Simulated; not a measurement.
According to plane-wave PAW r²SCAN, BaSnO3 in the cubic perovskite structure (Pm-3m) relaxes to a = 4.131 Å. Ba has 12 nearest neighbours from 2.92 Å (cuboctahedral); Sn has 6 nearest neighbours from 2.07 Å (octahedral). Against the elements it lies at -2.44 eV/atom, with no fitted shifts.

The Kohn–Sham gap is 1.56 eV (indirect). The valence maximum lies at R and the conduction minimum at Γ. The screened hybrid HSE06 puts the gap at 2.51 eV. Gap from r²SCAN with spin–orbit coupling: 1.57 eV. The electron mass is 0.19 mₑ (isotropic).

An equation-of-state fit gives a bulk modulus of 158 GPa. The relaxed-ion elastic constants in GPa are C11 = 292, C12 = 91.4, C44 = 104. The elastic constants imply a Debye temperature near 517 K. Perturbation theory gives ε∞ = 4.35. Letting the ions move raises it to ε0 = 18.3. Born charges are Ba +2.74, Sn +4.44, O -2.39 e. The phonon dispersion is stable (no imaginary branch). Without the LO–TO term the highest mode at Γ lies at 18.44 THz. Bader charges are Ba +1.58, Sn +2.59, O -1.39 e.

Measured, for comparison: gap (eV) 2.95 [indirect, from the absorption edge of a single crystal; temperature not stated; as given in Hyung Joon Kim, Useong Kim, Tai Hoon Kim et al., Physical Review B (2012), arXiv:1207.0764] against 1.56 (1.57 with spin–orbit coupling); HSE06 2.51; a (Å) 4.116 [temperature not stated; as given in Woong-Jhae Lee, Hyung Joon Kim, Jeonghun Kang et al., Annual Review of Materials Research (2017), arXiv:1707.09778] against 4.131; ε∞ 3.30 [temperature not stated; as given in Jiangang He, Cesare Franchini, Journal of Physics Condensed Matter (2017), arXiv:1706.08159] against 4.35. The calculation is for a static lattice.

Symmetry was held in the r²SCAN relaxation. The references are the lowest solids computed at this level, not always the standard phases (solids in place of the gases). Scalar-relativistic: spin–orbit coupling is off unless named, which matters more the heavier the elements.

Potentials: the later of the program's two PAW sets.
